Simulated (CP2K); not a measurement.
# C2H3N (acetonitrile) at BLYP-D3(BJ)/DZVP-MOLOPT-SR-GTH (core potential)

Aim: the vertical ionisation energy of C2H3N (acetonitrile) at BLYP-D3(BJ)/DZVP-MOLOPT-SR-GTH (core potential), from 2 runs. 

Program for the calculation: CP2K 2026.2.

**The experiment to reproduce.**

From NIST CCCBDB, for the gas: dipole moment 3.92 D.

How close the calculation comes is told below.

## (1) The molecule

The species is C2H3N (6 atoms), meant as a singlet with charge 0. As SMILES, `CC#N`. The coordinates come from a PBE0-D4/def2-TZVP relaxation.

Bond lengths: C1–C2 1.449 Å, C2–N3 1.149 Å, C1–H4 1.091 Å, C1–H5 1.091 Å, C1–H6 1.091 Å. Angles: C1–C2–N3 180.0°, C2–C1–H4 110.1°, C2–C1–H5 110.1°, C2–C1–H6 110.1°, H4–C1–H5 108.8°, H4–C1–H6 108.8°, H5–C1–H6 108.8°.

## (2) The energy at BLYP-D3(BJ)/DZVP-MOLOPT-SR-GTH (core potential)

The input, mol.inp:

```
&GLOBAL
   PROJECT mol
   RUN_TYPE ENERGY
   PRINT_LEVEL MEDIUM
&END GLOBAL
&FORCE_EVAL
   METHOD QS
   &DFT
      BASIS_SET_FILE_NAME BASIS_MOLOPT
      POTENTIAL_FILE_NAME GTH_POTENTIALS
      CHARGE 0
      MULTIPLICITY 1
      &QS
         METHOD GPW
         EPS_DEFAULT 1.0E-10
      &END QS
      &MGRID
         CUTOFF 400
         REL_CUTOFF 50
         NGRIDS 4
      &END MGRID
      &POISSON
         PERIODIC NONE
         POISSON_SOLVER MULTIPOLE
      &END POISSON
      &SCF
         SCF_GUESS ATOMIC
         EPS_SCF 1.0E-06
         MAX_SCF 30
         &OT ON
            MINIMIZER DIIS
            PRECONDITIONER FULL_ALL
         &END OT
         &OUTER_SCF
            EPS_SCF 1.0E-06
            MAX_SCF 10
         &END OUTER_SCF
      &END SCF
      &XC
         &XC_FUNCTIONAL BLYP
         &END XC_FUNCTIONAL
         &VDW_POTENTIAL
            POTENTIAL_TYPE PAIR_POTENTIAL
            &PAIR_POTENTIAL
               TYPE DFTD3(BJ)
               PARAMETER_FILE_NAME dftd3.dat
               REFERENCE_FUNCTIONAL BLYP
               R_CUTOFF 15
            &END PAIR_POTENTIAL
         &END VDW_POTENTIAL
      &END XC
      &PRINT
         &MOMENTS
            PERIODIC F
            REFERENCE COM
            MAX_MOMENT 1
         &END MOMENTS
         &MO_CUBES
            NLUMO 1
            NHOMO -1
            WRITE_CUBE F
         &END MO_CUBES
         &HIRSHFELD OFF
         &END HIRSHFELD
      &END PRINT
   &END DFT
   &SUBSYS
      &CELL
         ABC [angstrom] 9.5 9.7 9.1
         PERIODIC NONE
      &END CELL
      &COORD
         C     -0.280940     0.335300    -0.214270
         C      0.554920    -0.662210     0.423280
         N      1.217610    -1.453160     0.928690
         H      0.116120     0.582760    -1.199830
         H     -1.297020    -0.044950    -0.329220
         H     -0.310690     1.242250     0.391350
      &END COORD
      &TOPOLOGY
         &CENTER_COORDINATES
         &END CENTER_COORDINATES
      &END TOPOLOGY
      &KIND C
         BASIS_SET DZVP-MOLOPT-SR-GTH-q4
         POTENTIAL GTH-BLYP-q4
      &END KIND
      &KIND N
         BASIS_SET DZVP-MOLOPT-SR-GTH-q5
         POTENTIAL GTH-BLYP-q5
      &END KIND
      &KIND H
         BASIS_SET DZVP-MOLOPT-SR-GTH-q1
         POTENTIAL GTH-BLYP-q1
      &END KIND
   &END SUBSYS
&END FORCE_EVAL
```

Command:

```bash
$ OMP_NUM_THREADS=1 cp2k.psmp -i mol.inp > mol.out 2>&1
```

The log of the run:

```text
CP2K| version string:                                       CP2K version 2026.2
[...]
 GLOBAL| Method name                                                        CP2K
[...]
 GLOBAL| Run type                                                         ENERGY
[...]
 DFT| Spin restricted Kohn-Sham (RKS) calculation                            RKS
 DFT| Multiplicity                                                             1
[...]
 DFT| Charge                                                                   0
[...]
 FUNCTIONAL| BECKE88:
 FUNCTIONAL| LYP:
[...]
 QS| Method:                                                                 GPW
[...]
 QS| Density cutoff [a.u.]:                                                200.0
[...]
 QS| Relative density cutoff [a.u.]:                                        25.0
[...]
                             - Atoms:                                          6
[...]
                             - Spherical basis functions:                     54
[...]
 Number of electrons:                                                         16
[...]
     1 OT DIIS     0.15E+00    0.8     0.24703881       -21.2518259609 -2.13E+01
[...]
    26 OT DIIS     0.15E+00    0.8     0.00000093       -23.0282562679 -2.32E-11
  *** SCF run converged in    26 steps ***
[...]
  Overlap energy of the core charge distribution:               0.00000868996858
  Self energy of the core charge distribution:                -55.86480437864501
  Core Hamiltonian energy:                                     17.06148790929335
  Hartree energy:                                              22.72449495606435
  Exchange-correlation energy:                                 -6.94353452792175
  Dispersion energy:                                           -0.00590891665380
  Total energy:                                               -23.02825626789428
[...]
                     Mulliken Population Analysis
 #  Atom  Element  Kind  Atomic population                           Net charge
       1     C        1          4.239817                             -0.239817
       2     C        1          3.605803                              0.394197
       3     N        2          5.411026                             -0.411026
       4     H        3          0.914467                              0.085533
       5     H        3          0.914419                              0.085581
       6     H        3          0.914468                              0.085532
 # Total charge                             16.000000                  0.000000
[...]
  Dipole moment [Debye]
    X= -0.2257110E+01 Y=  0.2692967E+01 Z= -0.1724642E+01  Total=      3.9142063
[...]
 HOMO - LUMO gap [eV] :    7.999288
 ENERGY| Total FORCE_EVAL ( QS ) energy [hartree]            -23.028256267894278
[...]
```

It took 24 s on 1 thread of Arm Neoverse V1, shared host; peak memory 0.75 GiB.

## (3) The doublet cation at the same level

The input, gas.inp:

```
&GLOBAL
  PROJECT gas
  RUN_TYPE ENERGY
  PRINT_LEVEL MEDIUM
&END GLOBAL

&FORCE_EVAL
  METHOD Quickstep
  &DFT
    BASIS_SET_FILE_NAME BASIS_MOLOPT
    POTENTIAL_FILE_NAME GTH_POTENTIALS
    CHARGE 1
    MULTIPLICITY 2
    UKS T
    &QS
      METHOD GPW
      EPS_DEFAULT 1.0E-10
    &END QS
    &MGRID
      CUTOFF 400
      REL_CUTOFF 50
      NGRIDS 4
    &END MGRID
    ! isolated system
    &POISSON
      PERIODIC NONE
      POISSON_SOLVER MULTIPOLE
    &END POISSON
    &SCF
      SCF_GUESS ATOMIC
      EPS_SCF 1.0E-06
      MAX_SCF 30
      &OT
        MINIMIZER DIIS
        PRECONDITIONER FULL_SINGLE_INVERSE
      &END OT
      &OUTER_SCF
        EPS_SCF 1.0E-06
        MAX_SCF 10
      &END OUTER_SCF
    &END SCF
    &XC
      &XC_FUNCTIONAL BLYP
      &END XC_FUNCTIONAL
      &VDW_POTENTIAL
        POTENTIAL_TYPE PAIR_POTENTIAL
        &PAIR_POTENTIAL
          TYPE DFTD3(BJ)
          PARAMETER_FILE_NAME dftd3.dat
          REFERENCE_FUNCTIONAL BLYP
          R_CUTOFF 15
        &END PAIR_POTENTIAL
      &END VDW_POTENTIAL
    &END XC
    &PRINT
      &MOMENTS
        PERIODIC F
        REFERENCE COM
        MAX_MOMENT 1
      &END MOMENTS
      &MO_CUBES
        NLUMO 5
        NHOMO -1
        WRITE_CUBE F
      &END MO_CUBES
      &HIRSHFELD OFF
      &END HIRSHFELD
    &END PRINT
  &END DFT
  &SUBSYS
    &CELL
      ABC 9.5 9.7 9.1
      PERIODIC NONE
    &END CELL
    &COORD
      C     -0.280940     0.335300    -0.214270
      C      0.554920    -0.662210     0.423280
      N      1.217610    -1.453160     0.928690
      H      0.116120     0.582760    -1.199830
      H     -1.297020    -0.044950    -0.329220
      H     -0.310690     1.242250     0.391350
    &END COORD
    &TOPOLOGY
      &CENTER_COORDINATES
      &END CENTER_COORDINATES
    &END TOPOLOGY
    &KIND C
      BASIS_SET DZVP-MOLOPT-SR-GTH-q4
      POTENTIAL GTH-BLYP-q4
    &END KIND
    &KIND N
      BASIS_SET DZVP-MOLOPT-SR-GTH-q5
      POTENTIAL GTH-BLYP-q5
    &END KIND
    &KIND H
      BASIS_SET DZVP-MOLOPT-SR-GTH-q1
      POTENTIAL GTH-BLYP-q1
    &END KIND
  &END SUBSYS
&END FORCE_EVAL
```

Command:

```bash
$ OMP_NUM_THREADS=1 cp2k.psmp -i gas.inp -o gas.out
```

The log of the run (excerpt; [...] marks lines left out):

```text
CP2K| version string:                                       CP2K version 2026.2
[...]
 GLOBAL| Method name                                                        CP2K
[...]
 GLOBAL| Run type                                                         ENERGY
[...]
 DFT| Spin unrestricted (spin-polarized) Kohn-Sham calculation               UKS
 DFT| Multiplicity                                                             2
[...]
 DFT| Charge                                                                   1
[...]
 FUNCTIONAL| BECKE88:
 FUNCTIONAL| LYP:
[...]
 QS| Method:                                                                 GPW
[...]
 QS| Density cutoff [a.u.]:                                                200.0
[...]
 QS| Relative density cutoff [a.u.]:                                        25.0
[...]
                             - Atoms:                                          6
[...]
                             - Spherical basis functions:                     54
[...]
 Number of electrons:                                                          8
[...]
     1 OT DIIS     0.80E-01    1.6     0.10703439       -20.8980255596 -2.09E+01
[...]
    24 OT DIIS     0.80E-01    1.7     0.00000093       -22.5909192753 -1.20E-08
  *** SCF run converged in    24 steps ***
[...]
  Overlap energy of the core charge distribution:               0.00000868996858
  Self energy of the core charge distribution:                -55.86480437864501
  Core Hamiltonian energy:                                     16.69499947243445
  Hartree energy:                                              23.18344643877715
  Exchange-correlation energy:                                 -6.59866058117268
  Dispersion energy:                                           -0.00590891665380
  Total energy:                                               -22.59091927529132
[...]
                     Mulliken Population Analysis
 #  Atom  Element  Kind  Atomic population (alpha,beta) Net charge  Spin moment
       1     C        1         2.072901     1.993795    -0.066696     0.079106
       2     C        1         1.833894     1.570900     0.595206     0.262994
       3     N        2         2.743054     2.214669     0.042277     0.528384
[...]
  Dipole moment [Debye]
    X= -0.2085611E+01 Y=  0.2549091E+01 Z= -0.1747165E+01  Total=      3.7283005
[...]
 HOMO - LUMO gap [eV] :    0.519560
 ENERGY| Total FORCE_EVAL ( QS ) energy [hartree]            -22.590919275291316
[...]
```

Run time: 2.5 min. Hardware: 1 thread of Arm Neoverse V1, shared host; peak memory 0.95 GiB.

## (4) Summary of results

At BLYP-D3(BJ)/DZVP-MOLOPT-SR-GTH (core potential):

| quantity | value |
| --- | --- |
| singlet C2H3N: total energy | -23.02826 Eh |
| singlet C2H3N: dipole moment | 3.91 D |
| singlet C2H3N: HOMO energy | -7.83 eV |
| singlet C2H3N: LUMO energy | 0.17 eV |
| singlet C2H3N: HOMO–LUMO gap | 8.00 eV |
| singlet C2H3N: dispersion energy | -15.51 kJ/mol |
| doublet cation: total energy | -22.59092 Eh |
| doublet cation: HOMO energy (highest over α and β) | -16.40 eV |
| doublet cation: LUMO energy (lowest over α and β) | -15.88 eV |
| doublet cation: dispersion energy | -15.51 kJ/mol |
| doublet cation: ⟨S²⟩ | 0.752 |
| vertical ionisation energy (to the doublet cation) | 11.901 eV |

What this shows: Removing an electron at fixed nuclei costs 11.90 eV (1148 kJ/mol). −ε(HOMO) before ionisation, 7.83 eV, is 4.07 eV below this ionisation energy. At BLYP-D3(BJ)/DZVP-MOLOPT-SR-GTH: The measured dipole moment is 3.92 D (NIST CCCBDB); the computed value is within 0.01 D.
